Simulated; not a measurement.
Results of BLYP (plane waves, PAW) for rock-salt ScN.

Numerical settings: plane-wave cutoff 520 eV, 14×14×14 k mesh, Fermi–Dirac smearing 0.01 eV, scalar-relativistic PAW data made under PBE.

Energies at three volumes about the minimum:

```tsv
V (Å³/atom)	E − E_lowest (meV/atom)
11.553	2.89
11.789	0.00
12.025	2.68
```

Question: Fit a parabola by hand: where is the minimum, what lattice constant follows, and what is the bulk modulus?

Answer: Slopes: (0.00 − 2.89)/(11.789 − 11.553) = -12.246 and (2.68 − 0.00)/(12.025 − 11.789) = 11.356 meV/Å³. Curvature E″ = 2 × (11.356 − (-12.246))/(12.025 − 11.553) = 100.008 meV/Å⁶. From the middle of the first interval, the slope vanishes at V0 = 11.6710 − (-12.246)/100.008 = 11.793 Å³/atom. B = V0 E″ = 11.793 × 100.008 meV/Å³ × 0.1602 GPa per meV/Å³ = 189 GPa. With 8 atoms in the cube, a = (8 × 11.793)^(1/3) = 4.552 Å. The full Birch–Murnaghan fit to all volumes gives V0 = 11.789 Å³/atom and B0 = 189 GPa.

Measured, for comparison: lattice constant a 4.501 Å (room temperature, not corrected to a static lattice, our sources range from 4.500 to 4.520; as tabulated in Ekuma et al. (2012), arXiv:1206.4277).
